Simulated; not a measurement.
InAs (zinc blende, F-43m), a = b = c = 6.0870 Å, α = β = γ = 90.00°; the cell used has 2 atoms.

Relaxed with PBEsol.

### Question
Which orbitals make up the states near the Fermi level in PBEsol (plane waves, PAW)?

### Answer
Within 0.5 eV of the Fermi level: As 4p 83 %, In 5p 13 %. Projections are on Löwdin-orthogonalised atomic valence shells; empty p or d shells of many metals are not among them.

### Question
Tabulate the density of states.

### Answer
States/eV per cell of 2 atoms, in 0.25 eV bins, energy from the Fermi level.

```tsv
E (eV)	total	As 4p	In 5p	In 5s
-7.85	0.00	0.00	0.00	0.00
-7.60	0.00	0.00	0.00	0.00
-7.35	0.00	0.00	0.00	0.00
-7.10	0.00	0.00	0.00	0.00
-6.85	0.00	0.00	0.00	0.00
-6.60	0.00	0.00	0.00	0.00
-6.35	0.00	0.00	0.00	0.00
-6.10	0.00	0.00	0.00	0.00
-5.85	0.18	0.09	0.00	0.09
-5.60	3.02	1.37	0.17	1.39
-5.35	1.32	0.60	0.10	0.55
-5.10	0.79	0.36	0.06	0.31
-4.85	0.57	0.26	0.04	0.21
-4.60	0.43	0.19	0.03	0.15
-4.35	0.34	0.15	0.02	0.12
-4.10	0.28	0.13	0.02	0.09
-3.85	0.22	0.10	0.01	0.07
-3.60	0.18	0.08	0.01	0.06
-3.35	0.31	0.16	0.07	0.05
-3.10	1.45	0.83	0.51	0.06
-2.85	1.34	0.78	0.44	0.07
-2.60	1.34	0.81	0.43	0.07
-2.35	1.69	1.06	0.52	0.06
-2.10	1.84	1.20	0.55	0.05
-1.85	1.76	1.18	0.49	0.05
-1.60	1.69	1.17	0.44	0.04
-1.35	1.61	1.16	0.39	0.03
-1.10	1.55	1.16	0.34	0.02
-0.85	0.98	0.75	0.19	0.01
-0.60	0.61	0.49	0.10	0.01
-0.35	0.38	0.31	0.05	0.00
-0.10	0.11	0.10	0.01	0.00
0.15	0.00	0.00	0.00	0.00
0.40	0.01	0.00	0.00	0.00
0.65	0.02	0.01	0.00	0.00
0.90	0.07	0.02	0.02	0.02
1.15	0.28	0.06	0.07	0.09
1.40	0.41	0.10	0.11	0.13
1.65	0.68	0.15	0.24	0.16
1.90	1.03	0.23	0.38	0.22
2.15	1.76	0.44	0.60	0.38
2.40	1.94	0.52	0.62	0.44
2.65	1.33	0.39	0.39	0.30
2.90	1.01	0.30	0.31	0.21
3.15	0.87	0.26	0.29	0.17
3.40	0.80	0.23	0.31	0.14
3.65	0.83	0.22	0.39	0.12
3.90	1.22	0.31	0.60	0.13
4.15	2.10	0.49	1.11	0.12
4.40	1.60	0.37	0.88	0.09
4.65	1.10	0.25	0.63	0.05
```

Symmetry was held in the PBEsol relaxation. The measured gap is 0.44 eV (E0, Γ; static lattice; as given in arXiv:2302.06325), which this level misses. Spin–orbit coupling is left out wherever it is not named.

Potentials: the later of the program's two PAW sets.
